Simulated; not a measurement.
# AlNi: computed property card

AlNi:
```
CELL_PARAMETERS angstrom
      2.83227     0.00000     0.00000
      0.00000     2.83227     0.00000
      0.00000     0.00000     2.83227
ATOMIC_POSITIONS crystal
  Al 0.50000 0.50000 0.50000
  Ni 0.00000 0.00000 0.00000
```

Space group Pm-3m (No. 221), CsCl type; conventional cell a = 2.832 Å, b = 2.832 Å, c = 2.832 Å, α = 90.00°, β = 90.00°, γ = 90.00°.

Method: the unnamed program at the LDA level (PAW). Structure relaxed to zero pressure with the same functional. Other levels are named where they apply.

Cell and energy:

* **Volume per atom**: 11.36 Å³
* **Density**: 6.26 g/cm³
* **Formation energy from the elements (no fitted shifts)**: -0.71 eV/atom

Electronic structure:

- Electronic character = metallic (no gap)
- Density of states at the Fermi level = 0.39 states/eV per atom (mean over ±0.08 eV)

Mechanics:

Bulk modulus (Birch–Murnaghan fit): 186 GPa
Pressure derivative B′: 4.3
Elastic constants (relaxed ions, GPa): C11 = 241, C12 = 158, C44 = 133
Mechanical stability: stable (all eigenvalues of C positive)
Hill bulk and shear moduli: 186 and 83.7 GPa
Young's modulus: 218 GPa
Poisson's ratio: 0.30
Debye temperature from the elastic constants: 541 K

Phonons:

* **Highest zone-centre frequency**: 38.1 meV
* **Zone-centre stability**: no imaginary mode at Γ

Measured values beside these (the calculation is for a static lattice, so differences also hold thermal and zero-point effects unless the basis says static lattice):

| quantity | measured | LDA | basis and source |
|---|---|---|---|
| a (Å) | 2.882 | 2.832 | static lattice; 0 K; as given in H. Levämäki, M. P. J. Punkkinen, K. Kokko et al., Physical Review B (2014), arXiv:1402.3671 |
| B₀ (GPa) | 156 | 186 | room temperature; as given in arXiv:1910.09660 |
| ΔH_f (eV/atom) | -0.64 | -0.71 | room temperature; 298 K; as given in Amanda Wang, Ryan Kingsbury, Matthew McDermott et al., Scientific Reports (2021), doi:10.1038/s41598-021-94550-5 |

Symmetry was held in the LDA relaxation. No spin polarisation was allowed. As this level gives no gap, shear constants depend on the k-mesh and smearing (Fermi–Dirac, 0.1 eV here). As this level gives no gap, phonon frequencies hold no LO–TO term and depend on the k-mesh and smearing (Fermi–Dirac, 0.1 eV here). The references are the lowest solids computed at this level, not always the standard phases.

Potentials: the earlier of the program's two PAW sets. The files were generated under PBE; for other functionals the program regenerates the frozen cores, and for LDA and PBEsol the local potential too.
